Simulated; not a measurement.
**Property card for NbZn3**

These are results of DFT r2SCAN, scalar-relativistic, plane waves, PAW, not measurements.

Settings: cutoff 500 eV, Γ-centred mesh 10×10×10 on the computed 4-atom cell, Gaussian smearing of 0.10 eV; no spin polarisation.

The structure is relaxed at this level of theory with its symmetry kept. Whether it is the stable form of this composition wasn't checked.

```
CELL_PARAMETERS angstrom
3.90158 0.00000 0.00000
0.00000 3.90158 0.00000
0.00000 0.00000 3.90158
ATOMIC_POSITIONS crystal
Nb 0.00000 0.00000 0.00000
Zn 0.00000 0.50000 0.50000
Zn 0.50000 0.00000 0.50000
Zn 0.50000 0.50000 0.00000
```

(1) Formation energy from the elements' standard states (uncorrected)?

(2) Density of states at the Fermi level?

(3) Löwdin character within 0.5 eV of the Fermi level?

(4) Bulk modulus?

(5) Its pressure derivative?

(6) Bader charges (e)?

## Answers

(1) -0.204 eV/atom.

(2) 1.28 states/eV per cell.

(3) Nb 4d 78 %, unprojected 16 %.

(4) 136 GPa.

(5) 4.6.

(6) Nb (1 in the cell) 0.83, Zn (3 in the cell) -0.28.

Run times: 11 of the runs behind this took 11 to 57 s of wall time each (median 12 s), on one thread of Arm Neoverse V2 (where recorded). Among them: r2SCAN single point (8 runs), 11 to 51 s each; r2SCAN cell relaxation, 57 s. This isn't a like-for-like benchmark. Some hosts were shared, so the times are rough. The program was a development build.
